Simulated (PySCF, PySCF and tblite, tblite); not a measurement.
# C₅H₁₀: conformers and averaged spectra, part 2 of 2

PySCF and tblite. Atoms count from 0. Earlier steps stand in the parts before.

### 8 Couplings, conformer 2: B3LYP/6-31G*+pcJ-1

Job settings and geometry (Å):

```
{"job": {"xc": "B3LYP", "basis": {"default": "6-31G*", "H": "pcJ-1"}, "nuclei": ["H", "F", "P", "Si", "B"], "kind": "j"}, "charge": 0, "multiplicity": 1}
C      1.576744     0.674564     0.218378
C      0.933377    -0.358936    -0.698553
C     -0.524302    -0.666653    -0.413107
C     -1.544100     0.412869    -0.210820
C     -1.157759    -0.478501     0.931331
H      1.622697     0.311576     1.242041
H      2.593146     0.876030    -0.112707
H      1.025698     1.611231     0.204242
H      1.500653    -1.291561    -0.627271
H      1.009640    -0.011842    -1.733818
H     -0.867198    -1.529632    -0.974711
H     -2.519852     0.288739    -0.656272
H     -1.212239     1.439210    -0.189078
H     -0.572311    -0.051112     1.729245
H     -1.868606    -1.217991     1.269189
```

The log of the run:

```text
coarse grid: 11632 points
cycle   1  E = -196.5165282491  dE =  4.696e-01  |g| = 4.533e-01  |ddm| = 2.996e+00
cycle   2  E = -196.4929933695  dE =  2.353e-02  |g| = 5.514e-01  |ddm| = 9.692e-01
cycle   3  E = -196.5750777771  dE = -8.208e-02  |g| = 3.146e-02  |ddm| = 5.522e-01
cycle   4  E = -196.5752665530  dE = -1.888e-04  |g| = 1.272e-02  |ddm| = 4.563e-02
cycle   5  E = -196.5752981664  dE = -3.161e-05  |g| = 5.645e-03  |ddm| = 1.522e-02
cycle   6  E = -196.5753058742  dE = -7.708e-06  |g| = 6.383e-04  |ddm| = 5.278e-03
final grid: 109760 points
cycle   7  E = -196.5362059585  dE = -4.577e-05  |g| = 7.099e-03  |ddm| = 2.394e-02
cycle   8  E = -196.5361996331  dE =  6.325e-06  |g| = 8.653e-03  |ddm| = 1.393e-02
cycle   9  E = -196.5362192990  dE = -1.967e-05  |g| = 3.038e-04  |ddm| = 8.090e-03
cycle  10  E = -196.5362193185  dE = -1.956e-08  |g| = 1.126e-04  |ddm| = 5.016e-04
cycle  11  E = -196.5362193211  dE = -2.593e-09  |g| = 4.511e-05  |ddm| = 1.280e-04
cycle  12  E = -196.5362193216  dE = -4.825e-10  |g| = 6.909e-06  |ddm| = 4.243e-05
converged SCF energy = -196.5362193216

Indirect spin-spin couplings (Hz)
  i      j    bonds     total        FC       PSO       DSO        SD
  5 H    6 H    2    -14.322   -13.818     2.147    -2.650         -
  5 H    7 H    2    -12.669   -12.194     2.053    -2.528         -
  5 H    8 H    3      4.988     5.078     0.275    -0.364         -
  5 H    9 H    3     14.610    15.527     1.933    -2.850         -
  5 H   10 H    4     -0.948    -0.466     1.011    -1.494         -
  5 H   11 H    5     -0.315     0.103     1.024    -1.441         -
  5 H   13 H    5      0.540    -0.257    -1.833     2.630         -
  5 H   14 H    5     -0.210     0.029     0.515    -0.755         -
  6 H    7 H    2    -14.425   -13.932     2.131    -2.624         -
  6 H    8 H    3      3.188     3.348     0.408    -0.568         -
  6 H    9 H    3      4.718     4.793     0.263    -0.339         -
  6 H   11 H    5     -0.521    -0.091     1.012    -1.442         -
  6 H   12 H    5     -0.284    -0.065     0.542    -0.762         -
  6 H   13 H    5     -0.406    -0.128     0.706    -0.984         -
  6 H   14 H    5     -0.515    -0.071     1.054    -1.499         -
  7 H    8 H    3     15.172    16.098     1.931    -2.857         -
  7 H    9 H    3      3.163     3.330     0.424    -0.591         -
  7 H   10 H    4     -1.078    -0.524     1.200    -1.754         -
  7 H   11 H    5     -0.349    -0.057     0.662    -0.955         -
  7 H   12 H    5      0.464    -0.376    -1.970     2.810         -
  7 H   13 H    5      0.341     0.028    -0.716     1.028         -
  7 H   14 H    5     -0.382     0.013     0.938    -1.332         -
  8 H    9 H    2    -14.021   -13.705     1.882    -2.198         -
  8 H   10 H    3      5.285     5.234     0.052    -0.001         -
  8 H   11 H    4     -0.512     0.002     1.221    -1.735         -
  8 H   12 H    4     -1.351    -0.800     1.181    -1.733         -
  8 H   13 H    4     -0.306    -0.075     0.419    -0.650         -
  8 H   14 H    4     -0.550    -0.202     0.709    -1.056         -
  9 H   10 H    3      1.770     1.920     0.414    -0.563         -
  9 H   11 H    4     -0.528    -0.215     0.612    -0.925         -
  9 H   12 H    4     -0.307    -0.297    -0.059     0.048         -
  9 H   13 H    4     -1.418    -0.900     1.101    -1.619         -
  9 H   14 H    4     -0.298     0.241     1.296    -1.835         -
 10 H   11 H    3      9.883     9.868     0.232    -0.218         -
 10 H   12 H    3      5.288     6.164     1.908    -2.784         -
 10 H   13 H    3      5.209     6.084     1.910    -2.786         -
 10 H   14 H    3      9.766     9.750     0.228    -0.212         -
 11 H   12 H    2     -6.709    -6.122     2.342    -2.929         -
 11 H   13 H    3      5.177     6.040     1.914    -2.777         -
 11 H   14 H    3     10.105    10.169     0.426    -0.490         -
 12 H   13 H    3     10.386    10.393     0.253    -0.261         -
 12 H   14 H    3      5.299     6.167     1.925    -2.794         -
 13 H   14 H    2     -6.864    -6.269     2.328    -2.922         -
```

It took 13 s on 1 thread of Arm Neoverse V1, shared host; peak memory 0.82 GiB.

This run: HOMO -7.42 eV, LUMO 1.47 eV; dipole 0.17 D.

### 9 Averages: properties at PBE0/pcSseg-1 in chloroform

Job settings and geometry (Å):

```
{"job": {"study": "conf", "smiles": "CCC1CC1", "search": {"seed": 5970, "n_embed": 60, "ff_keep": 14, "window": 3.0, "nmax": 10, "temps": [250, 273.15, 298.15, 323.15, 373.15], "t_ref": 298.15, "order": 0.0005}, "level": {"nmr": {"xc": "PBE0", "basis": "pcSseg-1", "solvent": "chloroform"}, "sp": {"xc": "CAM-B3LYP", "basis": "def2-TZVP", "solvent": "chloroform"}, "j": {"xc": "B3LYP", "basis": {"default": "6-31G*", "H": "pcJ-1"}, "nuclei": ["H", "F", "P", "Si", "B"]}}, "kind": "conf"}, "charge": 0, "multiplicity": 1}
C      1.978016     0.256879     0.168281
C      0.709963    -0.019260    -0.634372
C     -0.521726     0.448028     0.104891
C     -1.157685    -0.441277     1.129704
C     -1.853903    -0.179422    -0.171868
H      2.856658    -0.092266    -0.369058
H      2.087641     1.323747     0.350577
H      1.934905    -0.251077     1.129033
H      0.629552    -1.090617    -0.830382
H      0.771971     0.492796    -1.598813
H     -0.518709     1.510922     0.318180
H     -1.559685     0.003590     2.027272
H     -0.730986    -1.420659     1.286011
H     -1.897519    -0.980605    -0.894294
H     -2.732905     0.447211    -0.168663
```

The log of the run:

```text
conformer  sym    E(xTB)   E(DFT)   G(298.15 K)  weight  dipole/D
    1     C1      0.000    0.000    0.000   0.9523    0.140
    2     C1      1.917    1.620    1.774   0.0477    0.240

mean shielding (ppm) by class
class atoms           250 K   273.15 K   298.15 K   323.15 K   373.15 K
  0 C  0            171.114    171.189    171.275    171.364    171.543
  1 C  1            155.171    155.244    155.327    155.413    155.587
  2 C  2            171.374    171.401    171.432    171.464    171.528
  3 C  3,4          181.574    181.618    181.668    181.719    181.824
  4 H  5,6,7          30.62     30.625      30.63     30.636     30.647
  5 H  8,9           30.477     30.471     30.464     30.457     30.443
  6 H  10            31.059     31.056     31.052     31.048     31.041
  7 H  11,14         31.257     31.259      31.26     31.262     31.266
  8 H  12,13         31.673     31.671     31.668     31.665      31.66
```

The search (ETKDG and KDG, MMFF94s, GFN2-xTB) embedded 60 structures, kept 2 distinct ones after the force field and 2 after xTB; 2 were carried on (window 3.0 kcal/mol at the search's own energies). Energies: CAM-B3LYP/def2-TZVP in chloroform with D3(BJ).

The conformers at 298 K:

```
no.  group  mirror pair  ΔE xTB  ΔE DFT    ΔG  weight (%)  μ (D)  C0–C1–C2–C3 (°)      A, B, C (GHz)
  1     C1          yes    0.00    0.00  0.00        95.2   0.14              -84  11.95, 3.15, 2.84
  2     C1          yes    1.92    1.62  1.77         4.8   0.24               48   9.28, 3.60, 3.38
```

Energies in kcal/mol. ΔG holds xTB vibrations and rotation, symmetry numbers and mirror pairs.

Weights (%) by temperature:

```
no.  250 K  273 K  298 K  323 K  373 K
  1   97.1   96.2   95.2   94.2   92.1
  2    2.9    3.8    4.8    5.8    7.9
```

How the weights hang on the way they are made:

```
                      scheme    1   2  mean μ (D)
             DFT free energy   95   5        0.14
DFT energy, symmetry counted   94   6        0.15
            DFT energy alone   94   6        0.15
xTB energy, symmetry counted   96   4        0.14
             xTB free energy   97   3        0.14
       lowest conformer only  100   0        0.14
               equal weights   50  50        0.19
```

Shifts against references run at the same level (¹H TMS 31.70, ¹³C TMS 187.6 ppm of shielding), by class of atoms, at 298 K:

```
     atoms                               environment  no. 1  no. 2  average  measured
        C1                                   sp3 CH2   32.7   24.4     32.3         –
        C0                             methyl carbon   16.7    8.2     16.3         –
        C2                three-membered-ring carbon   16.3   13.3     16.2      12.8
    C3, C4                three-membered-ring carbon    6.2    1.2      5.9       4.1
    H8, H9                    hydrogen on an sp3 CH2   1.20   1.88     1.23         –
H5, H6, H7               hydrogen on a methyl carbon   1.09   0.57     1.07         –
       H10  hydrogen on a three-membered-ring carbon   0.63   0.98     0.65         –
  H11, H14  hydrogen on a three-membered-ring carbon   0.45   0.27     0.44         –
  H12, H13  hydrogen on a three-membered-ring carbon   0.02   0.27     0.03         –
```

Measured: solution, not stated per compound (mostly CDCl3 or CCl4); Pretsch, Buehlmann, Badertscher, Structure Determination of Organic Compounds, 4th ed. (2009).

Couplings (Hz, B3LYP/6-31G*+pcJ-1; one pair named for each class), from conformers that hold 100 % of the weight:

```
   pair  bonds  no. 1  no. 2  average
  H5–H6      2  -13.6  -13.8    -13.6
  H8–H9      2  -13.5  -14.0    -13.5
H11–H12      2   -6.5   -6.8     -6.5
H12–H13      3   10.2   10.4     10.2
H11–H14      3    9.9   10.1      9.9
H10–H11      3    9.0    9.8      9.0
  H5–H8      3    7.3    7.6      7.3
 H8–H10      3    6.7    3.5      6.5
H11–H13      3    5.1    5.2      5.1
H10–H12      3    4.4    5.2      4.5
 H8–H11      4   -0.7   -0.4     -0.7
```

Effective distances for nuclear Overhauser effects, ⟨r⁻⁶⟩^(−1/6) over all pairs of two classes (Å): H11···H12 2.01; H10···H11 2.50; H5···H8 2.61; H8···H10 2.69; H8···H12 2.78; H5···H10 2.97; H10···H12 3.09; H5···H12 3.53.

### 10 What came out

What follows sums up all 2 parts.

| quantity | value |
| --- | --- |
| conformers | 2; the first in weight is no. 1 (C1), 95 % at 298 K |
| root-mean-square dipole | 0.15 D |
| averaged ¹³C shifts (PBE0/pcSseg-1 in chloroform) | 32.3, 16.3, 16.2, 5.9 ppm |
| averaged ¹H shifts (PBE0/pcSseg-1 in chloroform) | 1.23, 1.07, 0.65, 0.44, 0.03 ppm |

Conformer 1 leads with 95 % at 298 K, and its share goes from 97 % at 250 K to 92 % at 373 K. Against 2 measured ¹³C shifts the average misses by 2.6 ppm, the leading conformer alone by 2.8 ppm. Vibration is missing from the shifts, so part of that gap is not the functional's. Among vicinal couplings, H8–H10 differs most between the conformers listed (6.7 for no. 1, 3.5 for no. 2; average 6.5 Hz).
